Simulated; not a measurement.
# SiNH (singlet): one geometry, many settings at distance Si1–H3 = 1.362 Å

Aim: run SiNH (singlet) at one geometry under a spread of methods and options, and see what each costs and gives.

Computed with an electronic-structure code, Gaussian basis. Level: the settings change from run to run.

19 further runs of the same task are left out: 2 for a known fault of the program, 10 that didn't finish, 7 set aside as unsound or not needed.

## Step 1: What is computed

The geometry derives from a PBE0/def2-TZVP stationary point (not a proven minimum). One bond is set to the value named and the two fragments are kept rigid.

3 atoms, charge 0, spin multiplicity 1.

Atoms are counted from 1 here; the program's logs count them from 0.

Bond lengths: Si1–N2 1.557 Å, Si1–H3 1.362 Å. Angles: N2–Si1–H3 180.0°.

## Step 2: MP2 on UHF/cc-pVDZ

in.yaml

```yaml
crystal:
  periodic: [false, false, false]
  atoms:
    - {symbol: Si, position_ang: [0.000000, 0.000000, 0.064978]}
    - {symbol: N, position_ang: [0.000000, 0.000000, -1.491957]}
    - {symbol: H, position_ang: [0.000000, 0.000000, 1.426978]}
basis:
  gaussian: {orbitals: cc-pVDZ}
magnetization: {spin_polarized: true, initial_magnetization: 0}
correlation: {method: mp2, electrons: valence}
scf: {lower_state_search: off}
```

Run with:

```
$ dft run in.yaml --threads 1 --pin off --events-out ev --progress --plain --max-ram 2393MiB
```

The log of the run:

```text
Functional definition: HF
  name "HF"
  cite "Fock, Z. Phys. 61, 126 (1930) doi:10.1007/BF01340294"
  parent pbe
  exchange = exact_x
  correlation = 0
these checks for a lower state are left out or cut short: stability, starts, cluster_reference, orbital_swaps, neighbouring_geometries, increment
365 factors; integrals over basis functions are off by at most 7.2e-4 eV
mean field evaluation 1: about -9348.3320 eV, gradient 3.5e1 eV
mean field evaluation 2: about -9348.3355 eV, gradient 3.5e1 eV
mean field evaluation 4: about -9355.0110 eV, gradient 2.8e0 eV
mean field evaluation 8: about -9355.1273 eV, gradient 1.7e-1 eV
mean field -9355.12826112 eV, -343.7946224623 hartree, gradient 2.6e-6 eV, S^2 0.000000; 0 other end points of the search recorded, 0 dependent functions left out
6 core orbitals not correlated: weight in the atoms' cores, before any rotation towards them, 1.000 or more for the frozen orbitals, at most 0.000 for the correlated occupied ones
reference -9355.12826112 eV, -343.7946224623 hartree; 5, 5 occupied and 26, 26 virtual orbitals, 365 factors
second order -8.11068122 eV of doubles, -0.00000000 eV of singles
Total energy: -9363.23894234 eV, -344.0926844996 hartree
Checks for a lower state left out: stability, starts, cluster_reference, orbital_swaps, neighbouring_geometries, increment
```

Wall time 0.18 s (1 thread of Arm Neoverse V1, shared host).

From the report: ⟨S²⟩ of the determinant 0.000 (pure singlet: 0.00).

## Step 3: CCSDT on RHF/STO-3G

in.yaml

```yaml
crystal:
  periodic: [false, false, false]
  atoms:
    - {symbol: Si, position_ang: [0.000000, 0.000000, 0.064978]}
    - {symbol: N, position_ang: [0.000000, 0.000000, -1.491957]}
    - {symbol: H, position_ang: [0.000000, 0.000000, 1.426978]}
basis:
  gaussian: {orbitals: STO-3G}
magnetization: {spin_polarized: false}
correlation: {method: ccsdt, electrons: outside_noble_gas}
scf: {lower_state_search: off}
```

Launched as before.

The log of the run:

```text
Functional definition: HF
  name "HF"
  cite "Fock, Z. Phys. 61, 126 (1930) doi:10.1007/BF01340294"
  parent pbe
  exchange = exact_x
  correlation = 0
these checks for a lower state are left out or cut short: stability, starts, cluster_reference, orbital_swaps, neighbouring_geometries, increment
244 factors; integrals over basis functions are off by at most 2.7e-8 eV
mean field evaluation 1: about -9235.5206 eV, gradient 4.7e1 eV
mean field evaluation 2: about -9235.5248 eV, gradient 4.8e1 eV
mean field evaluation 4: about -9244.2463 eV, gradient 3.6e0 eV
mean field evaluation 8: about -9244.3158 eV, gradient 1.2e-4 eV
mean field -9244.31272079 eV, -339.7222264688 hartree, gradient 1.6e-6 eV, S^2 0.000000; 0 other end points of the search recorded, 0 dependent functions left out
6 core orbitals not correlated: weight in the atoms' cores, before any rotation towards them, 0.999 or more for the frozen orbitals, at most 0.000 for the correlated occupied ones
reference -9244.31272079 eV, -339.7222264688 hartree; 5, 5 occupied and 4, 4 virtual orbitals, 244 factors
second order -5.52891894 eV of doubles, -0.00000000 eV of singles
cycle   1  -4.46088724 eV  change     1.1e0 eV  update   1.9e-1
cycle   2  -5.00011485 eV  change   -5.4e-1 eV  update   1.6e-1
cycle   3  -5.25754917 eV  change   -2.6e-1 eV  update   3.5e-2
cycle   4  -5.35610361 eV  change   -9.9e-2 eV  update   1.9e-2
cycle   5  -5.37689074 eV  change   -2.1e-2 eV  update   9.8e-3
cycle   6  -5.39966035 eV  change   -2.3e-2 eV  update   4.4e-3
cycle   7  -5.40089511 eV  change   -1.2e-3 eV  update   9.7e-4
cycle   8  -5.40024518 eV  change    6.5e-4 eV  update   4.2e-4
cycle   9  -5.40053824 eV  change   -2.9e-4 eV  update   1.5e-4
cycle  10  -5.40070768 eV  change   -1.7e-4 eV  update   6.3e-5
cycle  11  -5.40060965 eV  change    9.8e-5 eV  update   2.9e-5
cycle  12  -5.40061455 eV  change   -4.9e-6 eV  update   8.9e-6
cycle  13  -5.40060239 eV  change    1.2e-5 eV  update   2.9e-6
cycle  14  -5.40060354 eV  change   -1.1e-6 eV  update   9.8e-7
Total energy: -9249.71332433 eV, -339.9206949881 hartree
Checks for a lower state left out: stability, starts, cluster_reference, orbital_swaps, neighbouring_geometries, increment
```

Wall time 0.21 s (1 thread of Arm Neoverse V1, shared host).

From the report: correlation -5.4006 eV; T1 0.017; largest double amplitude 0.19.

## Step 4: CASSCF(6,5)/def2-SVP

in.yaml

```yaml
crystal:
  periodic: [false, false, false]
  atoms:
    - {symbol: Si, position_ang: [0.000000, 0.000000, 0.064978]}
    - {symbol: N, position_ang: [0.000000, 0.000000, -1.491957]}
    - {symbol: H, position_ang: [0.000000, 0.000000, 1.426978]}
basis:
  gaussian: {orbitals: def2-SVP}
correlation: {active_space: {window: {electrons: 6, orbitals: 5}}}
scf: {lower_state_search: full}
output: {forces: true}
```

The command is unchanged.

The log of the run:

```text
Functional definition: HF
  name "HF"
  cite "Fock, Z. Phys. 61, 126 (1930) doi:10.1007/BF01340294"
  parent pbe
  exchange = exact_x
  correlation = 0
359 factors; integrals over basis functions are off by at most 7.6e-4 eV
mean field evaluation 1: about -9344.1734 eV, gradient 5.0e1 eV
mean field evaluation 2: about -9344.1741 eV, gradient 5.0e1 eV
mean field evaluation 4: about -9351.1171 eV, gradient 4.1e0 eV
mean field evaluation 8: about -9351.2406 eV, gradient 2.6e-1 eV
mean field -9351.24174429 eV, -343.6517956034 hartree, gradient 2.5e-6 eV, S^2 0.000000; 0 other end points of the search recorded, 0 dependent functions left out
reference -9351.24174429 eV, -343.6517956034 hartree; 11, 11 occupied and 26, 26 virtual orbitals, 359 factors
state -9353.70227595 eV, -343.7422184740 hartree
the calculation of the forces begins
Total energy: -9353.70227595 eV, -343.7422184740 hartree
Atom 0 at     0.000000     0.000000     0.064978 Å, force    -0.000000    -0.000000    -1.823436 eV/Å
Atom 1 at     0.000000     0.000000    -1.491957 Å, force     0.000000     0.000000    -0.711192 eV/Å
Atom 2 at     0.000000     0.000000     1.426978 Å, force     0.000000     0.000000     2.534628 eV/Å
Dipole moment:     0.000000     0.000000     0.937101 e Å
```

Run time: 0.69 s. Hardware: 1 thread of Arm Neoverse V1, shared host.

From the report: 100 determinants; active occupations 1.99, 1.90, 1.90, 0.10, 0.10.

## Step 5: CASSCF(2,8)/6-31G

in.yaml

```yaml
crystal:
  periodic: [false, false, false]
  atoms:
    - {symbol: Si, position_ang: [0.000000, 0.000000, 0.064978]}
    - {symbol: N, position_ang: [0.000000, 0.000000, -1.491957]}
    - {symbol: H, position_ang: [0.000000, 0.000000, 1.426978]}
basis:
  gaussian: {orbitals: 6-31G}
correlation: {active_space: {window: {electrons: 2, orbitals: 8}}}
accuracy: high
```

The command is unchanged.

The log of the run:

```text
Functional definition: HF
  name "HF"
  cite "Fock, Z. Phys. 61, 126 (1930) doi:10.1007/BF01340294"
  parent pbe
  exchange = exact_x
  correlation = 0
522 factors; integrals over basis functions are off by at most 3.2e-9 eV
mean field evaluation 1: about -9345.7985 eV, gradient 5.0e1 eV
mean field evaluation 2: about -9345.8019 eV, gradient 5.0e1 eV
mean field evaluation 4: about -9352.8577 eV, gradient 3.1e0 eV
mean field evaluation 8: about -9352.9510 eV, gradient 1.3e-1 eV
mean field -9352.95116835 eV, -343.7146157790 hartree, gradient 2.5e-8 eV, S^2 0.000000; 0 other end points of the search recorded, 0 dependent functions left out
reference -9352.95116835 eV, -343.7146157790 hartree; 11, 11 occupied and 13, 13 virtual orbitals, 522 factors
state -9354.01113509 eV, -343.7535688382 hartree
Total energy: -9354.01113509 eV, -343.7535688382 hartree
```

Run time: 3.2 s. Hardware: 1 thread of Arm Neoverse V1, shared host.

From the report: 64 determinants; active occupations 1.86, 0.13, 0.00, 0.00, 0.00, 0.00, 0.00, 0.00.

## Step 6: BCCD on UHF/aug-cc-pVDZ

Edit in.yaml of step 5 so:

```diff
@@ -7,4 +7,5 @@
 basis:
-  gaussian: {orbitals: 6-31G}
-correlation: {active_space: {window: {electrons: 2, orbitals: 8}}}
-accuracy: high
+  gaussian: {orbitals: aug-cc-pVDZ}
+magnetization: {spin_polarized: true, initial_magnetization: 0}
+correlation: {method: bccd, electrons: valence}
+output: {forces: true}
```

Same command.

The log of the run:

```text
Functional definition: HF
  name "HF"
  cite "Fock, Z. Phys. 61, 126 (1930) doi:10.1007/BF01340294"
  parent pbe
  exchange = exact_x
  correlation = 0
593 factors; integrals over basis functions are off by at most 1.0e-3 eV
mean field evaluation 1: about -9347.7842 eV, gradient 3.7e1 eV
mean field evaluation 2: about -9347.7856 eV, gradient 3.7e1 eV
mean field evaluation 4: about -9355.1459 eV, gradient 3.6e0 eV
mean field evaluation 8: about -9355.2952 eV, gradient 1.5e-1 eV
mean field evaluation 16: about -9355.3065 eV, gradient 5.6e-1 eV
mean field evaluation 32: about -9355.3786 eV, gradient 4.1e0 eV
mean field evaluation 64: about -9355.8269 eV, gradient 2.7e-3 eV
mean field evaluation 96: about -9355.8237 eV, gradient 3.1e-1 eV
mean field evaluation 128: about -9353.0408 eV, gradient 1.5e0 eV
mean field evaluation 160: about -9355.7423 eV, gradient 1.3e0 eV
mean field evaluation 192: about -9355.3292 eV, gradient 6.4e-1 eV
mean field evaluation 224: about -9355.8269 eV, gradient 7.5e-3 eV
mean field evaluation 256: about -9343.8857 eV, gradient 1.8e1 eV
mean field evaluation 288: about -9353.0809 eV, gradient 1.4e-2 eV
mean field evaluation 320: about -9353.1085 eV, gradient 1.9e-1 eV
mean field evaluation 352: about -9355.5527 eV, gradient 1.1e0 eV
mean field evaluation 384: about -9349.5934 eV, gradient 1.9e-3 eV
mean field evaluation 416: about -9352.0181 eV, gradient 8.4e-1 eV
mean field evaluation 448: about -9350.0553 eV, gradient 2.6e0 eV
mean field evaluation 480: about -9350.1844 eV, gradient 3.2e-1 eV
mean field evaluation 512: about -9340.2255 eV, gradient 1.5e1 eV
mean field evaluation 544: about -9347.5307 eV, gradient 6.8e0 eV
mean field evaluation 576: about -9348.1788 eV, gradient 5.8e-1 eV
mean field evaluation 608: about -9353.0114 eV, gradient 1.4e0 eV
mean field evaluation 640: about -9352.7593 eV, gradient 1.3e0 eV
mean field evaluation 672: about -9355.2280 eV, gradient 2.1e0 eV
mean field evaluation 704: about -9355.5508 eV, gradient 3.1e0 eV
mean field evaluation 736: about -9353.0809 eV, gradient 4.1e-4 eV
mean field evaluation 768: about -9352.0485 eV, gradient 5.2e0 eV
mean field evaluation 800: about -9349.0113 eV, gradient 2.8e-3 eV
mean field evaluation 832: about -9352.1838 eV, gradient 7.4e-3 eV
mean field evaluation 864: about -9352.1838 eV, gradient 3.1e-4 eV
mean field evaluation 896: about -9350.1352 eV, gradient 1.9e1 eV
mean field -9355.82688230 eV, -343.8202963173 hartree, gradient 2.8e-6 eV, S^2 0.958420; 15 other end points of the search recorded, 0 dependent functions left out
determinant -9355.82688230 eV, -343.8202963173 hartree, with singles and doubles -9363.51035171 eV, -344.1026586099 hartree
determinant -9353.11054001 eV, -343.7204725792 hartree, with singles and doubles -9359.60588899 eV, -343.9591722515 hartree
determinant -9353.08093780 eV, -343.7193847181 hartree, with singles and doubles -9359.70705202 eV, -343.9628899245 hartree
6 core orbitals not correlated: weight in the atoms' cores, before any rotation towards them, 1.000 or more for the frozen orbitals, at most 0.000 for the correlated occupied ones
reference -9355.82688230 eV, -343.8202963173 hartree; 5, 5 occupied and 48, 48 virtual orbitals, 593 factors
second order -6.15712113 eV of doubles, -0.00000000 eV of singles
cycle   1  -7.49647586 eV  change   -8.3e-3 eV  update   9.9e-2
cycle   2  -7.73407855 eV  change   -2.4e-1 eV  update   4.3e-2
cycle   3  -7.73145207 eV  change    2.6e-3 eV  update   2.8e-2
cycle   4  -7.71414350 eV  change    1.7e-2 eV  update   2.3e-2
cycle   5  -7.72990914 eV  change   -1.6e-2 eV  update   1.6e-2
cycle   6  -7.71617056 eV  change    1.4e-2 eV  update   9.0e-3
cycle   7  -7.70279285 eV  change    1.3e-2 eV  update   3.7e-3
cycle   8  -7.70503733 eV  change   -2.2e-3 eV  update   1.2e-3
cycle   9  -7.70595796 eV  change   -9.2e-4 eV  update   5.4e-4
cycle  10  -7.70640277 eV  change   -4.4e-4 eV  update   2.5e-4
cycle  11  -7.70663496 eV  change   -2.3e-4 eV  update   1.3e-4
cycle  12  -7.70646069 eV  change    1.7e-4 eV  update   7.4e-5
cycle  13  -7.70645490 eV  change    5.8e-6 eV  update   3.5e-5
cycle  14  -7.70647797 eV  change   -2.3e-5 eV  update   1.6e-5
cycle  15  -7.70644323 eV  change    3.5e-5 eV  update   7.8e-6
cycle  16  -7.70644443 eV  change   -1.2e-6 eV  update   3.5e-6
cycle  17  -7.70644063 eV  change    3.8e-6 eV  update   2.0e-6
cycle  18  -7.70644103 eV  change   -4.0e-7 eV  update   1.3e-6
cycle  19  -7.70644142 eV  change   -3.9e-7 eV  update   8.9e-7
cycle  20  -7.70644304 eV  change   -1.6e-6 eV  update   5.1e-7
WARN: the results are in doubt because among natural orbitals full CI differs from the method by -0.207 eV
the calculation of the forces begins
Total energy: -9363.53332534 eV, -344.1035028752 hartree
Atom 0 at     0.000000     0.000000     0.064978 Å, force    -0.000000    -0.000000    -1.124059 eV/Å
Atom 1 at     0.000000     0.000000    -1.491957 Å, force     0.000000     0.000000    -1.869886 eV/Å
Atom 2 at     0.000000     0.000000     1.426978 Å, force     0.000000    -0.000000     2.993945 eV/Å
Dipole moment:     0.000000     0.000000     0.981214 e Å
In doubt: among natural orbitals full CI differs from the method by -0.207 eV
```

Wall time 17 s (1 thread of Arm Neoverse V1, shared host); peak memory 0.31 GiB.

From the report: ⟨S²⟩ of the determinant 0.958 (pure singlet: 0.00); correlation -7.7064 eV; largest double amplitude 0.06. The determinant is far from a pure spin state, so its energy mixes those of several spin states (harmless only where they are near-degenerate, as at dissociation). Mind the lines of doubt at the end of the log.

(Part 1 of 2 ends here.)
